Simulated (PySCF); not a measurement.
**MgH: from the state search to spectroscopic constants**

What are the lowest state that PBE0 finds, the bond length, vibrational wavenumber and bond energy of MgH, and how much do these hang on the method?

Computed with PySCF 2.14.0. Level: Mg x2c-SVPall, H x2c-SVPall, spin-free X2C with a Gaussian nucleus.

**What was measured.**

Huber and Herzberg, Constants of Diatomic Molecules, 1979 reports, for the gas: bond length Re 1.7297 Å; harmonic wavenumber ωe 1495.2 cm⁻¹.

How close the calculation comes is told below.

**1. The job**

A driver script around PySCF takes these settings:

```json
{"atoms": "Mg, H", "charge": "0", "basis": "Mg x2c-SVPall, H x2c-SVPall", "Hamiltonian": "spin-free X2C with a Gaussian nucleus", "basis functions": "23", "electrons treated": "13", "masses in u": "23.9850, 1.0078", "levels": "PBE0, PBE, r²SCAN, MN15, B97-3, B2PLYP, CAM-B3LYP, HF, MP2, SCS-MP2, CCSD, CCSD(T)", "grid": "80 radial by 434 angular points", "occupations": "held fixed by the projection of orbital angular momentum", "dissociation limit": "Mg + H, each in its ground configuration", "starting distance in angstrom": "1.675", "values of 2S to try": "1, 3"}
```

Started as:

```sh
$ OMP_NUM_THREADS=1 python dia.py task.json out
```

The job searches for the state first and then visits each distance with every level. Its results follow level by level.

**2. State search with unrestricted PBE0**

At the starting distance of 1.675 Å the search finds these solutions (others can lie among them):

| 2Ms+1 | unpaired | term | E (eV) | ⟨S²⟩ | ⟨Lz²⟩ | μ (D) |
| --- | --- | --- | --- | --- | --- | --- |
| 2 | σ ↑ | ²Σ⁺ | 0.00 | 0.75 | 0.00 | -1.10 |
| 2 | π ↑ | ²Π | 2.28 | 0.78 | 1.00 | -2.90 |
| 4 | σ ↑↑, π ↑ | ⁴Π | 4.94 | 3.75 | 1.00 | 1.86 |
| 2 | σ ↑↑, π ↓ | not assigned | 5.68 | 1.75 | 1.01 | 1.98 |
| 4 | σ ↑↑↑ | ⁴Σ⁺ | 7.35 | 3.75 | 0.00 | 0.18 |
| 4 | σ ↑, π ↑↑ | ⁴Σ⁻ | 7.49 | 3.75 | 0.00 | -0.46 |

6 of 9 solutions are listed, lowest first.

A term symbol stands only where ⟨S²⟩ and ⟨Lz²⟩ are near those of a pure state. A positive dipole means Mg(−)H(+).

Followed over a short scan are these candidates:

| 2Ms+1 | unpaired | R at minimum (Å) | energy at minimum (eV) |
| --- | --- | --- | --- |
| 2 | σ ↑ | 1.74 | 0.00 |
| 4 | σ ↑↑, π ↑ | not bracketed | ≤ 4.41 |

The search made 9 SCF attempts at the starting distance; with the short scans it took 1.5 s of wall time (1 thread of Arm Neoverse V2, shared host).

**3. The PBE0 curve of the state that the search chose**

State followed: ²Σ⁺ (doublet), unpaired electrons σ ↑. The scan is laid around 1.745 Å.

Output of the SCF at 1.745 Å:

```text
******** <class 'pyscf.dft.uks_symm.SymAdaptedUKS'> ********
method = SymAdaptedUKS
initial guess = minao
damping factor = 0
level_shift factor = 0
DIIS = <class 'pyscf.scf.diis.CDIIS'>
diis_start_cycle = 1
diis_space = 10
diis_damp = 0
SCF conv_tol = 1e-09
SCF conv_tol_grad = None
SCF max_cycles = 60
direct_scf = False
max_memory 909 MB (current use 220 MB)
number electrons alpha = 7  beta = 6
XC library pyscf.dft.libxc version 7.0.0
    S. Lehtola, C. Steigemann, M. J.T. Oliveira, and M. A.L. Marques.,  SoftwareX 7, 1–5 (2018)
XC functionals = PBE0
    C. Adamo and V. Barone.,  J. Chem. Phys. 110, 6158 (1999)
    M. Ernzerhof and G. E. Scuseria.,  J. Chem. Phys. 110, 5029 (1999)
small_rho_cutoff = 0
Overwritten attributes  get_occ get_jk get_k get_j get_hcore  of <class 'pyscf.dft.uks_symm.SymAdaptedUKS'>
<class 'pyscf.dft.uks_symm.SymAdaptedUKS'> does not have attributes  refdm
Set gradient conv threshold to 3.16228e-05
init E= -200.751826280862
cycle= 1 E= -200.746194156998  delta_E= 0.00563  |g|= 0.00245  |ddm|= 0.0289
cycle= 2 E= -200.746204074429  delta_E= -9.92e-06  |g|= 0.0015  |ddm|= 0.00908
cycle= 3 E= -200.746207030938  delta_E= -2.96e-06  |g|= 0.000293  |ddm|= 0.0031
cycle= 4 E= -200.746207382529  delta_E= -3.52e-07  |g|= 0.000107  |ddm|= 0.00155
cycle= 5 E= -200.746207426102  delta_E= -4.36e-08  |g|= 1.44e-05  |ddm|= 0.000675
cycle= 6 E= -200.746207426758  delta_E= -6.57e-10  |g|= 2.15e-06  |ddm|= 9.91e-05
Extra cycle  E= -200.746207426764  delta_E= -5.51e-12  |g|= 7.13e-07  |ddm|= 7.43e-06
converged SCF energy = -200.746207426764  <S^2> = 0.75434235  2S+1 = 2.0043376
```

Points of the scan, energies from the lowest:

| R (Å) | E (eV) | μ (D) | Mulliken charge of Mg (e) | Mayer bond order | ⟨S²⟩ | HOMO (eV) | LUMO (eV) |
| --- | --- | --- | --- | --- | --- | --- | --- |
| 1.5007 | 0.3075 | -0.71 | 0.14 | 0.92 | 0.75 | -4.74 | -1.85 |
| 1.5705 | 0.1421 | -0.86 | 0.13 | 0.92 | 0.75 | -4.79 | -1.92 |
| 1.6403 | 0.0463 | -1.02 | 0.13 | 0.92 | 0.75 | -4.85 | -1.99 |
| 1.6926 | 0.0107 | -1.14 | 0.13 | 0.92 | 0.75 | -4.90 | -2.04 |
| 1.7450 | 0.0000 | -1.26 | 0.13 | 0.92 | 0.75 | -4.94 | -2.09 |
| 1.7974 | 0.0098 | -1.38 | 0.13 | 0.91 | 0.76 | -4.98 | -2.15 |
| 1.8672 | 0.0481 | -1.54 | 0.13 | 0.90 | 0.76 | -5.04 | -2.22 |
| 1.9544 | 0.1261 | -1.72 | 0.14 | 0.89 | 0.76 | -5.12 | -2.30 |
| 2.0591 | 0.2488 | -1.92 | 0.14 | 0.86 | 0.76 | -5.20 | -2.39 |
| 2.1987 | 0.4370 | -2.11 | 0.14 | 0.81 | 0.77 | -5.32 | -2.50 |

Fit: Re = 1.744 Å, ωe = 1448 cm⁻¹, ωexe = 28.8 cm⁻¹, αe = 0.172 cm⁻¹, Be = 5.728 cm⁻¹, De = 1.39 eV, μ = -1.26 D.

Orbitals nearest the gap at 1.745 Å:

| spin | orbital | ε (eV) | filled | made of |
| --- | --- | --- | --- | --- |
| α | σ | -8.23 | yes | H s 53 %, Mg s 40 % |
| β | σ | -7.53 | yes | H s 46 %, Mg s 42 %, Mg p 11 % |
| α | σ | -4.94 | yes | Mg s 48 %, Mg p 38 %, H s 14 % |
| β | σ | -2.09 | no | Mg s 53 %, Mg p 31 %, H s 13 % |
| α | π | -1.04 | no | Mg p 99 % |
| α | π | -1.04 | no | Mg p 99 % |
| β | π | -0.39 | no | Mg p 100 % |

Polarisability there: 52.7 bohr³ along the bond, 62.2 across it. Without diffuse functions these come out too small, above all across the bond.

**4. Fields at the reference distance**

The fields below are evaluated on a grid from the run's orbitals.

Frontier orbitals at PBE0 (alpha spin), with the share of their density that lies nearest to each atom:

| orbital | energy (eV) | lies on |
| --- | --- | --- |
| HOMO-1 | -8.23 | H2 71 %; Mg1 29 % |
| HOMO | -4.94 | Mg1 83 %; H2 17 % |
| LUMO | -1.04 | Mg1 86 %; H2 14 % |

ELF in a plane through or near 2 of the atoms.

Ten even steps from '0' (0.00) to '9' (1.00):
```
0001345553210000000000000000
0235788886521000000000000000
2578999998742111233210000000
5899999998743335677763100000
6999999998743446899985300000
8999999973212568999998730000
9999999720000369999999961000
9999998312330159999999983000
9999996137883049999999995000
9999986157775039999999995000
9999986157775039999999995000
9999996137883049999999995000
9999998313330159999999983000
9999999720000369999999961000
8999999973212568999998730000
6999999998743446899985300000
5899999998743335677763100000
2578999998742111233310000000
0235788886521000000000000000
0001345553210000000000000000
```
The map spans 6.9 Å across and 5.2 Å up, centred on the molecule. Atoms in the plane (x, y in Å): Mg1 (-0.9, 0.0), H2 (0.9, 0.0).

log10 of the density (e/Å³) in the same plane.

Ten even steps from '0' (-4.0) to '9' (3.0):
```
0111111111111111111000000000
1111222222222222111110000000
1122222222222222222111100000
1222233333333333222221110000
2222333333333333333222110000
2223333333333333333322211000
2223333344444444444332221100
2233334445554444444433221100
2333344456765445555443321110
2333344467986555555443322110
2333344467986555555443322110
2333344456765445555443321110
2233334445554444444433221100
2223333344444444444332221100
2223333333333333333322211000
2222333333333333333222110000
1222233333333333222221110000
1122222222222222222211100000
1111222222222222111110000000
0111111111111111111000000000
```
The map spans 6.9 Å across and 5.2 Å up, centred on the molecule. Atoms in the plane (x, y in Å): Mg1 (-0.9, 0.0), H2 (0.9, 0.0).

On the surface of density 0.002 e/bohr³ the electrostatic potential runs, from the 1st to the 99th percentile, from -1.15 to 2.10 V.

The spin density lies nearest to Mg1 81 %; H2 19 %.

**5. Other states along the same grid**

State 2: ⁴Π (quartet), unpaired electrons σ ↑↑, π ↑, an excited solution.

Output of the SCF at 1.745 Å:

```text
[... 13 set-up lines left out, the same as in an earlier log ...]
max_memory 909 MB (current use 254 MB)
number electrons alpha = 8  beta = 5
[... 7 set-up lines left out, the same as in an earlier log ...]
init E= -200.572449064731
cycle= 1 E= -200.57071330661  delta_E= 0.00174  |g|= 0.00148  |ddm|= 0.025
cycle= 2 E= -200.570716772836  delta_E= -3.47e-06  |g|= 0.000316  |ddm|= 0.00748
cycle= 3 E= -200.570716909757  delta_E= -1.37e-07  |g|= 5.97e-05  |ddm|= 0.00129
cycle= 4 E= -200.570716923881  delta_E= -1.41e-08  |g|= 1.06e-05  |ddm|= 0.000485
cycle= 5 E= -200.570716924452  delta_E= -5.71e-10  |g|= 1.67e-06  |ddm|= 7.04e-05
Extra cycle  E= -200.570716924461  delta_E= -9.32e-12  |g|= 4.45e-07  |ddm|= 8.28e-06
converged SCF energy = -200.570716924461  <S^2> = 3.7500114  2S+1 = 4.0000057
```

No constants are quoted: no minimum is bracketed among the points kept.

Energy (eV) from the lowest point of the lowest state:

| R (Å) | lowest | state 2 |
| --- | --- | --- |
| 1.501 | 0.308 | 5.628 |
| 1.571 | 0.142 | 5.316 |
| 1.640 | 0.046 | 5.064 |
| 1.693 | 0.011 | 4.908 |
| 1.745 | 0.000 | 4.775 |
| 1.797 | 0.010 | 4.662 |
| 1.867 | 0.048 | 4.535 |
| 1.954 | 0.126 | 4.409 |
| 2.059 | 0.249 | 4.292 |
| 2.199 | 0.437 | 4.180 |

**6. PBE**

The SCF at the reference distance, 1.745 Å, printed:

```text
[... 13 set-up lines left out, the same as in an earlier log ...]
max_memory 909 MB (current use 233 MB)
[... 3 set-up lines left out, the same as in an earlier log ...]
XC functionals = PBE
    J. P. Perdew, K. Burke, and M. Ernzerhof.,  Phys. Rev. Lett. 77, 3865 (1996)
    J. P. Perdew, K. Burke, and M. Ernzerhof.,  Phys. Rev. Lett. 78, 1396 (1997)
    J. P. Perdew, K. Burke, and M. Ernzerhof.,  Phys. Rev. Lett. 77, 3865 (1996)
    J. P. Perdew, K. Burke, and M. Ernzerhof.,  Phys. Rev. Lett. 78, 1396 (1997)
[... 2 set-up lines left out, the same as in an earlier log ...]
init E= -200.72688994637
cycle= 1 E= -200.727324070422  delta_E= -0.000434  |g|= 0.00756  |ddm|= 0.0622
cycle= 2 E= -200.727316332185  delta_E= 7.74e-06  |g|= 0.00674  |ddm|= 0.0327
cycle= 3 E= -200.72738720032  delta_E= -7.09e-05  |g|= 0.0013  |ddm|= 0.0199
cycle= 4 E= -200.727389286721  delta_E= -2.09e-06  |g|= 5.32e-05  |ddm|= 0.00309
cycle= 5 E= -200.727389290903  delta_E= -4.18e-09  |g|= 1.64e-05  |ddm|= 0.000151
cycle= 6 E= -200.727389291366  delta_E= -4.62e-10  |g|= 1.86e-06  |ddm|= 5.93e-05
Extra cycle  E= -200.727389291374  delta_E= -8.36e-12  |g|= 6.32e-07  |ddm|= 6.9e-06
converged SCF energy = -200.727389291374  <S^2> = 0.75253123  2S+1 = 2.0025296
```

Re = 1.758 Å, ωe = 1396 cm⁻¹, ωexe = 29.7 cm⁻¹, αe = 0.180 cm⁻¹, Be = 5.640 cm⁻¹, De = 1.38 eV, μ = -1.17 D.

**7. r²SCAN (meta-GGA)**

The SCF at the reference distance, 1.745 Å, printed:

```text
[... 17 set-up lines left out, the same as in an earlier log ...]
XC functionals = R2SCAN
    J. W. Furness, A. D. Kaplan, J. Ning, J. P. Perdew, and J. Sun.,  J. Phys. Chem. Lett. 11, 8208-8215 (2020)
    J. W. Furness, A. D. Kaplan, J. Ning, J. P. Perdew, and J. Sun.,  J. Phys. Chem. Lett. 11, 9248-9248 (2020)
    J. W. Furness, A. D. Kaplan, J. Ning, J. P. Perdew, and J. Sun.,  J. Phys. Chem. Lett. 11, 8208-8215 (2020)
    J. W. Furness, A. D. Kaplan, J. Ning, J. P. Perdew, and J. Sun.,  J. Phys. Chem. Lett. 11, 9248-9248 (2020)
[... 2 set-up lines left out, the same as in an earlier log ...]
init E= -200.825172591644
cycle= 1 E= -200.825318060083  delta_E= -0.000145  |g|= 0.00401  |ddm|= 0.0549
cycle= 2 E= -200.825331712368  delta_E= -1.37e-05  |g|= 0.00361  |ddm|= 0.0182
cycle= 3 E= -200.825350463372  delta_E= -1.88e-05  |g|= 0.000455  |ddm|= 0.00872
cycle= 4 E= -200.825351263506  delta_E= -8e-07  |g|= 0.000113  |ddm|= 0.00279
cycle= 5 E= -200.82535129811  delta_E= -3.46e-08  |g|= 2.69e-05  |ddm|= 0.00047
cycle= 6 E= -200.825351300386  delta_E= -2.28e-09  |g|= 2.23e-06  |ddm|= 0.000191
cycle= 7 E= -200.8253513004  delta_E= -1.34e-11  |g|= 5.05e-07  |ddm|= 1.87e-05
Extra cycle  E= -200.8253513004  delta_E= -2.27e-13  |g|= 3.53e-07  |ddm|= 2.28e-06
converged SCF energy = -200.8253513004  <S^2> = 0.7558703  2S+1 = 2.0058617
```

Re = 1.747 Å, ωe = 1444 cm⁻¹, ωexe = 30.2 cm⁻¹, αe = 0.172 cm⁻¹, Be = 5.711 cm⁻¹, De = 1.61 eV, μ = -1.33 D. 2.9 s of CPU time for 12 points, integrals apart.

**8. MN15 (hybrid meta-GGA)**

The SCF at the reference distance, 1.745 Å, printed:

```text
[... 17 set-up lines left out, the same as in an earlier log ...]
XC functionals = MN15
    H. S. Yu, X. He, S. L. Li, and D. G. Truhlar.,  Chem. Sci. 7, 5032-5051 (2016)
    H. S. Yu, X. He, S. L. Li, and D. G. Truhlar.,  Chem. Sci. 7, 5032-5051 (2016)
[... 2 set-up lines left out, the same as in an earlier log ...]
init E= -200.78544531106
cycle= 1 E= -200.788249273104  delta_E= -0.0028  |g|= 0.0117  |ddm|= 0.171
cycle= 2 E= -200.788402733995  delta_E= -0.000153  |g|= 0.00589  |ddm|= 0.0437
cycle= 3 E= -200.788439440905  delta_E= -3.67e-05  |g|= 0.000653  |ddm|= 0.011
cycle= 4 E= -200.788441652712  delta_E= -2.21e-06  |g|= 0.000339  |ddm|= 0.00498
cycle= 5 E= -200.788442143856  delta_E= -4.91e-07  |g|= 9.77e-05  |ddm|= 0.00244
cycle= 6 E= -200.788442201821  delta_E= -5.8e-08  |g|= 2.01e-05  |ddm|= 0.000766
cycle= 7 E= -200.788442203217  delta_E= -1.4e-09  |g|= 3.13e-06  |ddm|= 0.000126
cycle= 8 E= -200.788442203247  delta_E= -2.99e-11  |g|= 4.67e-07  |ddm|= 2.03e-05
Extra cycle  E= -200.788442203248  delta_E= -6.25e-13  |g|= 1.6e-07  |ddm|= 2.72e-06
converged SCF energy = -200.788442203248  <S^2> = 0.75243561  2S+1 = 2.0024341
```

Re = 1.741 Å, ωe = 1469 cm⁻¹, ωexe = 26.2 cm⁻¹, αe = 0.161 cm⁻¹, Be = 5.748 cm⁻¹, De = 1.34 eV, μ = -1.66 D.

[end of part 1 of 2]
